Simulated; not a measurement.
## Data sheet: YN (DFT)

YN:
```xyz
2
Lattice="0.0000 2.4480 2.4480 2.4480 0.0000 2.4480 2.4480 2.4480 0.0000" Properties=species:S:1:pos:R:3 pbc="T T T"
Y      0.0000     0.0000     0.0000
N      2.4480     2.4480     2.4480
```

Space group Fm-3m (No. 225), rock salt; conventional cell a = 4.896 Å, b = 4.896 Å, c = 4.896 Å, α = 90.00°, β = 90.00°, γ = 90.00°.

Method: plane-wave PAW r²SCAN. Geometry: relaxed at this level of theory. Other levels are named where they apply.

Cell and energy:

| Quantity | Result |
|---|---|
| Volume per atom | 14.67 Å³ |
| Density | 5.82 g/cm³ |
| Formation energy from the elements (no fitted shifts) | -1.97 eV/atom |

Electronic structure:

| Property | Value |
|---|---|
| Band gap | 0.58 eV (indirect) |
| Valence-band maximum | at Γ |
| Conduction-band minimum | at X (3 equivalent valleys) |
| Smallest direct gap on the standard path | 0.98 eV |
| Electron effective mass | 0.15, 0.15, 1.3 mₑ (principal values) |
| Electron effective mass with spin–orbit coupling | 0.15, 0.15, 1.3 mₑ (principal values) |
| Hole effective mass, band 1 of 3 at the edge | 1.1 along [100], 1.1 along [110], 0.49 along [111] (mₑ) |
| Hole effective mass, band 2 of 3 at the edge | 1.1 along [100], 0.39 along [110], 0.49 along [111] (mₑ) |
| Hole effective mass, band 3 of 3 at the edge | 0.17 along [100], 0.23 along [110], 0.27 along [111] (mₑ) |
| Hole effective mass with spin–orbit coupling, band 1 of 2 at the edge | 1.1 along [100], 0.61 along [110], 0.49 along [111] (mₑ) |
| Hole effective mass with spin–orbit coupling, band 2 of 2 at the edge | 0.24 along [100], 0.28 along [110], 0.31 along [111] (mₑ) |
| HSE06 gap on the r²SCAN cell | 1.09 eV |
| Gap with spin–orbit coupling | 0.56 eV |

Mechanics:

| Property | Value |
|---|---|
| Bulk modulus (Birch–Murnaghan fit) | 169 GPa |
| Pressure derivative B′ | 4.2 |

Charges:

| Item | Value |
|---|---|
| Bader charges | Y +1.97, N -1.97 e |

Measured values beside these (the calculation is for a static lattice, so differences also hold thermal and zero-point effects unless the basis says static lattice):

| quantity | measured | r²SCAN | basis and source |
|---|---|---|---|
| a (Å) | 4.877 | 4.896 | temperature not stated; as given in G. Soto, M.G. Moreno-Armenta, A. Reyes-Serrato, Computational Materials Science (2007), arXiv:cond-mat/0703568 |
| ΔH_f (eV/atom) | -1.55 | -1.97 | room temperature; 298 K; as given in Rico Friedrich, Stefano Curtarolo, The Journal of Chemical Physics (2024), arXiv:2310.18187 |

The cell was relaxed with r²SCAN under the symmetry of its start. The run is not spin-polarised. The references are the lowest solids computed at this level, not always the standard phases (solids in place of the gases). Scalar-relativistic: spin–orbit coupling is off unless named, which matters more the heavier the elements.

Potentials: the earlier of the program's two PAW sets. The files were generated under PBE; for other functionals the program regenerates the frozen cores, and for LDA and PBEsol the local potential too.
